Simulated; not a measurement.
**Borazine (B₃N₃H₆): one molecule under many settings**

Aim: run borazine (B₃N₃H₆) under a spread of inputs, and see what each costs and gives.

Computed with an electronic-structure code, Gaussian basis. Level: the settings change from run to run.

## (1) The geometry

The geometry comes from an earlier relaxation with PBE0-D4 in a triple-zeta def2 set; it is a stationary point, not always the lowest conformer.

SMILES `B1NBNBN1`, 12 atoms, charge 0, spin multiplicity 1.

Atoms are counted from 1 here; the program's logs count them from 0.

Bond lengths: B1–N2 1.425 Å, B1–N6 1.425 Å, B1–H7 1.197 Å, N2–B3 1.425 Å, N2–H8 1.006 Å, B3–N4 1.425 Å, B3–H9 1.197 Å, N4–B5 1.425 Å, N4–H10 1.006 Å, B5–N6 1.425 Å, B5–H11 1.197 Å, N6–H12 1.006 Å. Angles: N2–B1–N6 117.1°, N2–B1–H7 121.4°, N6–B1–H7 121.4°, B1–N2–B3 122.9°, B1–N2–H8 118.6°, B3–N2–H8 118.6°, N2–B3–N4 117.1°, N2–B3–H9 121.4°, N4–B3–H9 121.4°, B3–N4–B5 122.9°, B3–N4–H10 118.6°, B5–N4–H10 118.6°, N4–B5–N6 117.1°, N4–B5–H11 121.4°, N6–B5–H11 121.4°, B1–N6–B5 122.9°, B1–N6–H12 118.6°, B5–N6–H12 118.6°.

## (2) SVWN5/def2-SVP

Options: atoms shaken by 0.03 Å.

in.yaml reads:

```yaml
crystal:
  periodic: [false, false, false]
  atoms:
    - {symbol: B, position_ang: [-0.739679, -1.220045, 0.236602]}
    - {symbol: N, position_ang: [0.491559, -0.941793, 0.900931]}
    - {symbol: B, position_ang: [1.267990, 0.216438, 0.709748]}
    - {symbol: N, position_ang: [0.715511, 1.215119, -0.292141]}
    - {symbol: B, position_ang: [-0.551126, 0.939969, -0.859379]}
    - {symbol: N, position_ang: [-1.228793, -0.268194, -0.635871]}
    - {symbol: H, position_ang: [-1.356597, -2.267281, 0.459888]}
    - {symbol: H, position_ang: [0.954307, -1.678122, 1.469869]}
    - {symbol: H, position_ang: [2.318994, 0.452903, 1.242171]}
    - {symbol: H, position_ang: [1.220946, 2.019002, -0.469503]}
    - {symbol: H, position_ang: [-0.972667, 1.819686, -1.705852]}
    - {symbol: H, position_ang: [-2.104264, -0.381578, -1.057428]}
basis:
  gaussian: {orbitals: def2-SVP}
hamiltonian: {xc: {name: SVWN5}}
output: {forces: true}
```

Launch:

```bash
dft run in.yaml --threads 4 --pin off --events-out ev --progress --plain --max-ram 10444MiB
```

The program printed:

```text
Functional definition: SVWN5
  name "SVWN5"
  cite "Dirac, Proc. Camb. Phil. Soc. 26, 376 (1930) doi:10.1017/S0305004100016108"
  cite "Slater, Phys. Rev. 81, 385 (1951) doi:10.1103/PhysRev.81.385"
  cite "Vosko, Wilk & Nusair, Can. J. Phys. 58, 1200 (1980) doi:10.1139/p80-159"
  exchange = slater_x
  correlation = vwn5_c
1326 factors; their error is unknown
mean field evaluation 1: about -6521.4739 eV, gradient 9.0e1 eV
mean field evaluation 2: about -6471.8380 eV, gradient 1.7e2 eV
mean field evaluation 4: about -6538.4426 eV, gradient 7.0e0 eV
mean field evaluation 8: about -6538.5621 eV, gradient 1.4e-1 eV
mean field evaluation 16: about -6538.5102 eV, gradient 4.0e-4 eV
mean field -6538.51018643 eV, -240.2858173898 hartree, gradient 3.2e-5 eV, S^2 0.000000; 0 other end points of the search recorded, 0 dependent functions left out
the calculation of the forces begins
reference -6538.51022450 eV, -240.2858187889 hartree; 21, 21 occupied and 93, 93 virtual orbitals, 1326 factors
Total energy: -6538.51022450 eV, -240.2858187889 hartree
Atom 0 at    -0.739679    -1.220045     0.236602 Å, force     0.205121    -1.411683     1.065697 eV/Å
Atom 1 at     0.491559    -0.941793     0.900931 Å, force     0.777935    -0.740366     0.449409 eV/Å
Atom 2 at     1.267990     0.216438     0.709748 Å, force    -1.078418     1.978642    -2.164463 eV/Å
Atom 3 at     0.715511     1.215119    -0.292141 Å, force    -0.889020    -4.648211     2.763261 eV/Å
Atom 4 at    -0.551126     0.939969    -0.859379 Å, force     0.447460     2.251391    -1.861726 eV/Å
Atom 5 at    -1.228793    -0.268194    -0.635871 Å, force     1.116494     0.862518     0.520935 eV/Å
Atom 6 at    -1.356597    -2.267281     0.459888 Å, force     0.220872     0.232162    -0.079621 eV/Å
Atom 7 at     0.954307    -1.678122     1.469869 Å, force    -0.591005     0.371114    -0.188130 eV/Å
Atom 8 at     2.318994     0.452903     1.242171 Å, force     0.321024    -0.093449     0.250361 eV/Å
Atom 9 at     1.220946     2.019002    -0.469503 Å, force     1.347192     2.467989    -0.608330 eV/Å
Atom 10 at    -0.972667     1.819686    -1.705852 Å, force     0.065813    -0.909144     0.851453 eV/Å
Atom 11 at    -2.104264    -0.381578    -1.057428 Å, force    -1.943469    -0.360965    -0.998846 eV/Å
Dipole moment:     0.043762    -0.075852     0.059853 e Å
```

Wall time 0.4 s (4 threads of Intel Xeon 6975P-C, shared host); peak memory 0.47 GiB.

Largest force 5.480 eV/Å, dipole 0.51 D.

## (3) B2GP-PLYP/aug-pcseg-2

This run has charge +1, multiplicity 2, high accuracy, the search for lower states set to full.

in.yaml reads:

```yaml
crystal:
  periodic: [false, false, false]
  atoms:
    - {symbol: B, position_ang: [-0.725589, -1.223232, 0.253643]}
    - {symbol: N, position_ang: [0.524172, -0.956613, 0.883313]}
    - {symbol: B, position_ang: [1.265111, 0.238618, 0.655503]}
    - {symbol: N, position_ang: [0.704958, 1.188451, -0.246434]}
    - {symbol: B, position_ang: [-0.539519, 0.984618, -0.909151]}
    - {symbol: N, position_ang: [-1.229157, -0.231814, -0.636832]}
    - {symbol: H, position_ang: [-1.326893, -2.236959, 0.463839]}
    - {symbol: H, position_ang: [0.899845, -1.642237, 1.516363]}
    - {symbol: H, position_ang: [2.313564, 0.436334, 1.198685]}
    - {symbol: H, position_ang: [1.210211, 2.040203, -0.423075]}
    - {symbol: H, position_ang: [-0.986623, 1.800589, -1.662597]}
    - {symbol: H, position_ang: [-2.110080, -0.397958, -1.093267]}
basis:
  gaussian: {orbitals: aug-pcseg-2}
total_charge: 1
magnetization: {spin_polarized: true, initial_magnetization: 1}
hamiltonian: {xc: {name: B2GP-PLYP}}
accuracy: high
scf: {lower_state_search: full}
output: {forces: true}
```

The command is unchanged.

The program printed:

```text
Functional definition: B2GP-PLYP
  name "B2GP-PLYP"
  cite "Karton, Tarnopolsky, Lamère, Schatz & Martin, J. Phys. Chem. A 112, 12868 (2008) doi:10.1021/jp801805p"
  cite "Becke, Phys. Rev. A 38, 3098 (1988) doi:10.1103/PhysRevA.38.3098"
  cite "Lee, Yang & Parr, Phys. Rev. B 37, 785 (1988) doi:10.1103/PhysRevB.37.785"
  parameter a = 0.65
  parameter c = 0.36
  exchange = (1 - a)*b88_x + a*exact_x
  correlation = (1 - c)*lyp_c + c*(mp2_os + mp2_ss)
6115 factors; integrals over basis functions are off by at most 3.0e-9 eV
mean field evaluation 1: about -6560.1873 eV, gradient 6.5e1 eV
mean field evaluation 2: about -6560.2869 eV, gradient 6.5e1 eV
mean field evaluation 4: about -6578.3363 eV, gradient 7.0e0 eV
mean field evaluation 8: about -6578.8361 eV, gradient 6.1e-1 eV
mean field evaluation 16: about -6578.8417 eV, gradient 2.4e-2 eV
mean field evaluation 32: about -6578.8711 eV, gradient 8.2e-4 eV
mean field evaluation 64: about -6578.8679 eV, gradient 1.8e-1 eV
mean field evaluation 96: about -6432.2769 eV, gradient 1.6e2 eV
mean field evaluation 128: about -6578.8711 eV, gradient 7.6e-7 eV
mean field evaluation 160: about -6578.8420 eV, gradient 1.5e0 eV
mean field evaluation 192: about -6578.8606 eV, gradient 2.8e-1 eV
mean field -6578.87112656 eV, -241.7690545819 hartree, gradient 8.3e-8 eV, S^2 0.773873; 7 other end points of the search recorded, 0 dependent functions left out
6 core orbitals not correlated: weight in the atoms' cores, before any rotation towards them, 1.000 or more for the frozen orbitals, at most 0.000 for the correlated occupied ones
reference -6578.87115142 eV, -241.7690554956 hartree; 15, 14 occupied and 393, 394 virtual orbitals, 6115 factors
second order -26.71484964 eV of doubles, -0.00000000 eV of singles
the calculation of the forces begins
Total energy: -6588.48849729 eV, -242.1224864375 hartree
Atom 0 at    -0.725589    -1.223232     0.253643 Å, force    -3.141135    -0.805996    -1.503553 eV/Å
Atom 1 at     0.524172    -0.956613     0.883313 Å, force     0.297617    -0.542766     0.501167 eV/Å
Atom 2 at     1.265111     0.238618     0.655503 Å, force     1.968487     2.945629    -0.472276 eV/Å
Atom 3 at     0.704958     1.188451    -0.246434 Å, force     1.026544    -0.932165     1.184357 eV/Å
Atom 4 at    -0.539519     0.984618    -0.909151 Å, force    -0.706117     1.287727    -1.189120 eV/Å
Atom 5 at    -1.229157    -0.231814    -0.636832 Å, force     0.291254    -1.471976     1.035626 eV/Å
Atom 6 at    -1.326893    -2.236959     0.463839 Å, force     0.383235     0.417947    -0.001807 eV/Å
Atom 7 at     0.899845    -1.642237     1.516363 Å, force     0.163716    -0.298672     0.275910 eV/Å
Atom 8 at     2.313564     0.436334     1.198685 Å, force    -0.489989    -0.223139    -0.177981 eV/Å
Atom 9 at     1.210211     2.040203    -0.423075 Å, force     0.109335     0.064620     0.031145 eV/Å
Atom 10 at    -0.986623     1.800589    -1.662597 Å, force     0.194143    -0.354238     0.327033 eV/Å
Atom 11 at    -2.110080    -0.397958    -1.093267 Å, force    -0.097090    -0.086972    -0.010501 eV/Å
Dipole moment:     0.113653    -0.207348     0.191469 e Å
```

It took 6.4 min on 4 threads of Intel Xeon 6975P-C, shared host; peak memory 6.5 GiB.

Largest force 3.574 eV/Å, ⟨S²⟩ 0.774.

## (4) PBE0/6-31++G**

Set apart from the defaults: charge +1, multiplicity 2, restricted open-shell orbitals, coordinates scaled by 1.25, relativity set to scalar.

in.yaml reads:

```yaml
crystal:
  periodic: [false, false, false]
  atoms:
    - {symbol: B, position_ang: [-0.906986, -1.529040, 0.317054]}
    - {symbol: N, position_ang: [0.655215, -1.195766, 1.104141]}
    - {symbol: B, position_ang: [1.581389, 0.298272, 0.819378]}
    - {symbol: N, position_ang: [0.881198, 1.485564, -0.308042]}
    - {symbol: B, position_ang: [-0.674399, 1.230772, -1.136439]}
    - {symbol: N, position_ang: [-1.536446, -0.289767, -0.796040]}
    - {symbol: H, position_ang: [-1.658616, -2.796199, 0.579799]}
    - {symbol: H, position_ang: [1.124806, -2.052796, 1.895453]}
    - {symbol: H, position_ang: [2.891954, 0.545417, 1.498357]}
    - {symbol: H, position_ang: [1.512763, 2.550254, -0.528844]}
    - {symbol: H, position_ang: [-1.233279, 2.250736, -2.078246]}
    - {symbol: H, position_ang: [-2.637600, -0.497448, -1.366583]}
basis:
  gaussian: {orbitals: "6-31++G**"}
total_charge: 1
magnetization: {spin_polarized: false, initial_magnetization: 1}
hamiltonian: {xc: {name: PBE0}, pseudopotentials: {relativity: scalar}}
output: {forces: true}
```

Same command.

The program printed:

```text
Functional definition: PBE0
  name "PBE0"
  cite "Adamo & Barone, J. Chem. Phys. 110, 6158 (1999) doi:10.1063/1.478522"
  cite "Perdew, Burke & Ernzerhof, Phys. Rev. Lett. 77, 3865 (1996) doi:10.1103/PhysRevLett.77.3865"
  parent pbe
  parameter a = 0.25
  parameter kappa = 0.804
  parameter beta = 0.06672455060314922
  exchange = (1 - a)*pbe_x(kappa = kappa, mu = beta*pi^2/3) + a*exact_x
  correlation = pbe_c(beta = beta)
1374 factors; integrals over basis functions are off by at most 8.4e-4 eV
mean field evaluation 1: about -6543.6359 eV, gradient 1.1e2 eV
mean field evaluation 2: about -6543.7477 eV, gradient 1.1e2 eV
mean field evaluation 4: about -6573.1644 eV, gradient 2.8e1 eV
mean field evaluation 8: about -6573.1644 eV, gradient 2.8e1 eV
mean field evaluation 16: about -6575.9610 eV, gradient 3.3e-3 eV
mean field evaluation 32: about -6420.6197 eV, gradient 1.7e2 eV
mean field evaluation 64: about -6575.8355 eV, gradient 5.2e0 eV
mean field evaluation 96: about -6575.8817 eV, gradient 1.8e0 eV
mean field evaluation 128: about -6564.5282 eV, gradient 1.1e1 eV
mean field evaluation 160: about -6575.7659 eV, gradient 5.4e0 eV
mean field -6575.96107517 eV, -241.6621121661 hartree, gradient 3.2e-6 eV, S^2 0.750000; 10 other end points of the search recorded, 0 dependent functions left out
the calculation of the forces begins
reference -6575.96115392 eV, -241.6621150599 hartree; 21, 20 occupied and 129, 130 virtual orbitals, 1374 factors
Total energy: -6575.96115392 eV, -241.6621150599 hartree
Relativity: scalar
Atom 0 at    -0.906986    -1.529040     0.317054 Å, force    -1.341780     1.328531    -1.611466 eV/Å
Atom 1 at     0.655215    -1.195766     1.104141 Å, force     0.113842    -0.207855     0.191617 eV/Å
Atom 2 at     1.581389     0.298272     0.819378 Å, force    -0.466259     1.970979    -1.435156 eV/Å
Atom 3 at     0.881198     1.485564    -0.308042 Å, force     0.141230    -1.232972     0.803029 eV/Å
Atom 4 at    -0.674399     1.230772    -1.136439 Å, force     0.384385    -0.701689     0.648060 eV/Å
Atom 5 at    -1.536446    -0.289767    -0.796040 Å, force     0.903531    -0.673316     0.956733 eV/Å
Atom 6 at    -1.658616    -2.796199     0.579799 Å, force     2.165062     3.407200    -0.616123 eV/Å
Atom 7 at     1.124806    -2.052796     1.895453 Å, force    -1.910761     3.487318    -3.219865 eV/Å
Atom 8 at     2.891954     0.545417     1.498357 Å, force    -3.585324    -0.815344    -1.776738 eV/Å
Atom 9 at     1.512763     2.550254    -0.528844 Å, force    -2.674324    -4.621452     1.000499 eV/Å
Atom 10 at    -1.233279     2.250736    -2.078246 Å, force     1.519234    -2.772605     2.560131 eV/Å
Atom 11 at    -2.637600    -0.497448    -1.366583 Å, force     4.751165     0.831204     2.499279 eV/Å
Dipole moment:     0.166147    -0.303194     0.279929 e Å
```

It took 11 s on 4 threads of Intel Xeon 6975P-C, shared host; peak memory 0.52 GiB.

Largest force 5.432 eV/Å.

## (5) wB97X-V/6-31++G**

Set apart from the defaults: coordinates scaled by 1.12.

in.yaml reads:

```yaml
crystal:
  periodic: [false, false, false]
  atoms:
    - {symbol: B, position_ang: [-0.812659, -1.370020, 0.284080]}
    - {symbol: N, position_ang: [0.587073, -1.071406, 0.989310]}
    - {symbol: B, position_ang: [1.416924, 0.267252, 0.734163]}
    - {symbol: N, position_ang: [0.789553, 1.331065, -0.276006]}
    - {symbol: B, position_ang: [-0.604261, 1.102772, -1.018250]}
    - {symbol: N, position_ang: [-1.376656, -0.259631, -0.713252]}
    - {symbol: H, position_ang: [-1.486120, -2.505394, 0.519500]}
    - {symbol: H, position_ang: [1.007826, -1.839306, 1.698326]}
    - {symbol: H, position_ang: [2.591191, 0.488694, 1.342528]}
    - {symbol: H, position_ang: [1.355436, 2.285028, -0.473844]}
    - {symbol: H, position_ang: [-1.105018, 2.016659, -1.862109]}
    - {symbol: H, position_ang: [-2.363290, -0.445713, -1.224459]}
basis:
  gaussian: {orbitals: "6-31++G**"}
hamiltonian: {xc: {name: wB97X-V}}
output: {forces: true}
```

Launched as before.

The program printed:

```text
Functional definition: wB97X-V
  name "wB97X-V"
  cite "Mardirossian & Head-Gordon, Phys. Chem. Chem. Phys. 16, 9904 (2014) doi:10.1039/C3CP54374A"
  cite "Becke, J. Chem. Phys. 107, 8554 (1997) doi:10.1063/1.475007"
  cite "Vydrov & Van Voorhis, J. Chem. Phys. 133, 244103 (2010) doi:10.1063/1.3521275"
  parameter omega = 0.3/bohr
  parameter cx = 0.167
  parameter cx1 = 0.603
  parameter cx2 = 1.194
  parameter css0 = 0.556
  parameter css1 = -0.257
  parameter cos0 = 1.219
  parameter cos1 = -1.850
  parameter b = 6.0
  parameter c = 0.01
  exchange = spin_sum(e_x_unif_sr(omega)*poly(b97_u_x, 1 - cx, cx1, cx2)) + cx*exact_x_sr(omega) + exact_x_lr(omega)
  correlation = spin_sum(e_c_pw_same_spin*poly(b97_u_same, css0, css1))
      + integral(e_c_pw_opposite_spin*poly(b97_u_opposite, cos0, cos1)) + vv10(b, c)
1362 factors; integrals over basis functions are off by at most 1.1e-3 eV
384 factors; integrals over basis functions are off by at most 1.3e-5 eV
mean field evaluation 1: about -6586.6896 eV, gradient 7.2e1 eV
mean field evaluation 2: about -6585.2609 eV, gradient 7.8e1 eV
mean field evaluation 4: about -6597.9183 eV, gradient 6.8e-1 eV
mean field evaluation 8: about -6598.0304 eV, gradient 3.7e-2 eV
mean field evaluation 16: about -6598.0304 eV, gradient 1.5e-5 eV
mean field -6598.03038223 eV, -242.4731442415 hartree, gradient 1.5e-5 eV, S^2 0.000000; 0 other end points of the search recorded, 0 dependent functions left out
the calculation of the forces begins
reference -6598.03037732 eV, -242.4731440608 hartree; 21, 21 occupied and 129, 129 virtual orbitals, 1362 factors
Total energy: -6598.03037732 eV, -242.4731440608 hartree
Atom 0 at    -0.812659    -1.370020     0.284080 Å, force     0.882591     1.488329    -0.308314 eV/Å
Atom 1 at     0.587073    -1.071406     0.989310 Å, force    -0.221542     0.404100    -0.373432 eV/Å
Atom 2 at     1.416924     0.267252     0.734163 Å, force    -1.539038    -0.290435    -0.797648 eV/Å
Atom 3 at     0.789553     1.331065    -0.276006 Å, force    -0.297943    -0.502326     0.104042 eV/Å
Atom 4 at    -0.604261     1.102772    -1.018250 Å, force     0.656289    -1.197802     1.106240 eV/Å
Atom 5 at    -1.376656    -0.259631    -0.713252 Å, force     0.519725     0.097944     0.268915 eV/Å
Atom 6 at    -1.486120    -2.505394     0.519500 Å, force     1.316652     2.219710    -0.460291 eV/Å
Atom 7 at     1.007826    -1.839306     1.698326 Å, force    -1.443882     2.635292    -2.433205 eV/Å
Atom 8 at     2.591191     0.488694     1.342528 Å, force    -2.295799    -0.432866    -1.189344 eV/Å
Atom 9 at     1.355436     2.285028    -0.473844 Å, force    -1.942022    -3.273829     0.678919 eV/Å
Atom 10 at    -1.105018     2.016659    -1.862109 Å, force     0.979017    -1.786705     1.649787 eV/Å
Atom 11 at    -2.363290    -0.445713    -1.224459 Å, force     3.385953     0.638588     1.754329 eV/Å
Dipole moment:    -0.000003     0.000007    -0.000032 e Å
```

Wall time 3.2 s (4 threads of Intel Xeon 6975P-C, shared host); peak memory 0.5 GiB.

Largest force 3.867 eV/Å, dipole 0.00 D.

## (6) rPW86-PBE/ANO-RCC-VTZP

in.yaml reads:

```yaml
crystal:
  periodic: [false, false, false]
  atoms:
    - {symbol: B, position_ang: [-0.725589, -1.223232, 0.253643]}
    - {symbol: N, position_ang: [0.524172, -0.956613, 0.883313]}
    - {symbol: B, position_ang: [1.265111, 0.238618, 0.655503]}
    - {symbol: N, position_ang: [0.704958, 1.188451, -0.246434]}
    - {symbol: B, position_ang: [-0.539519, 0.984618, -0.909151]}
    - {symbol: N, position_ang: [-1.229157, -0.231814, -0.636832]}
    - {symbol: H, position_ang: [-1.326893, -2.236959, 0.463839]}
    - {symbol: H, position_ang: [0.899845, -1.642237, 1.516363]}
    - {symbol: H, position_ang: [2.313564, 0.436334, 1.198685]}
    - {symbol: H, position_ang: [1.210211, 2.040203, -0.423075]}
    - {symbol: H, position_ang: [-0.986623, 1.800589, -1.662597]}
    - {symbol: H, position_ang: [-2.110080, -0.397958, -1.093267]}
basis:
  gaussian: {orbitals: ANO-RCC-VTZP}
hamiltonian: {xc: {name: rPW86-PBE}}
output: {forces: true}
```

The command is unchanged.

The program printed:

```text
Functional definition: rPW86-PBE
  name "rPW86-PBE"
  cite "Murray, Lee & Langreth, J. Chem. Theory Comput. 5, 2754 (2009) doi:10.1021/ct900365q"
  cite "Perdew, Burke & Ernzerhof, Phys. Rev. Lett. 77, 3865 (1996) doi:10.1103/PhysRevLett.77.3865"
  parent pbe
  exchange = rpw86_x
  correlation = pbe_c
1857 factors; their error is unknown
mean field evaluation 1: about -6602.4492 eV, gradient 1.1e2 eV
mean field evaluation 2: about -6538.0507 eV, gradient 1.9e2 eV
mean field evaluation 4: about -6623.6020 eV, gradient 4.7e0 eV
mean field evaluation 8: about -6623.6489 eV, gradient 3.1e-1 eV
mean field evaluation 16: about -6623.6243 eV, gradient 2.6e-4 eV
mean field -6623.62429483 eV, -243.4137031810 hartree, gradient 2.0e-5 eV, S^2 0.000000; 0 other end points of the search recorded, 0 dependent functions left out
the calculation of the forces begins
reference -6623.62443433 eV, -243.4137083076 hartree; 21, 21 occupied and 243, 243 virtual orbitals, 1857 factors
Total energy: -6623.62443433 eV, -243.4137083076 hartree
Relativity: scalar
Atom 0 at    -0.725589    -1.223232     0.253643 Å, force    -0.251841    -0.424932     0.088596 eV/Å
Atom 1 at     0.524172    -0.956613     0.883313 Å, force     0.049079    -0.089776     0.082726 eV/Å
Atom 2 at     1.265111     0.238618     0.655503 Å, force     0.439463     0.082463     0.227757 eV/Å
Atom 3 at     0.704958     1.188451    -0.246434 Å, force     0.065709     0.111511    -0.023447 eV/Å
Atom 4 at    -0.539519     0.984618    -0.909151 Å, force    -0.187411     0.341984    -0.315568 eV/Å
Atom 5 at    -1.229157    -0.231814    -0.636832 Å, force    -0.115007    -0.021244    -0.060072 eV/Å
Atom 6 at    -1.326893    -2.236959     0.463839 Å, force     0.010960     0.018412    -0.003836 eV/Å
Atom 7 at     0.899845    -1.642237     1.516363 Å, force     0.088526    -0.161439     0.149076 eV/Å
Atom 8 at     2.313564     0.436334     1.198685 Å, force    -0.019123    -0.003551    -0.009804 eV/Å
Atom 9 at     1.210211     2.040203    -0.423075 Å, force     0.118962     0.200568    -0.041613 eV/Å
Atom 10 at    -0.986623     1.800589    -1.662597 Å, force     0.008139    -0.014849     0.013699 eV/Å
Atom 11 at    -2.110080    -0.397958    -1.093267 Å, force    -0.207456    -0.039147    -0.107514 eV/Å
Dipole moment:    -0.000004     0.000006    -0.000017 e Å
```

It took 7 s on 4 threads of Intel Xeon 6975P-C, shared host; peak memory 0.59 GiB.

Largest force 0.502 eV/Å, dipole 0.00 D.

(Part 1 of 2 ends here.)
